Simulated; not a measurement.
In DFT-r²SCAN with PAW potentials, MgSiN$_{2}$ in the orthorhombic phase (Pna2_1; Mg on 4a, Si on 4a, N on 4a, N on 4a) relaxes to a = 5.272 Å, b = 6.454 Å, c = 4.984 Å. Mg has 4 nearest neighbours from 2.07 Å (tetrahedral); Si has 4 nearest neighbours from 1.73 Å (tetrahedral). Its formation energy from the elements is -1.36 eV/atom, with no fitted shifts.

It is gapped at this level: 4.76 eV (indirect).

Measured, for comparison: gap (eV) 5.60 [soft X-ray absorption and emission; room temperature; as given in Dangqi Fang, Journal of Applied Physics (2021), arXiv:2108.07545] against 4.76. The calculation is for a static lattice.

The r²SCAN relaxation kept the symmetry of its start. The references are the lowest solids computed at this level, not always the standard phases (solids in place of the gases).

Potentials: the later of the program's two PAW sets.
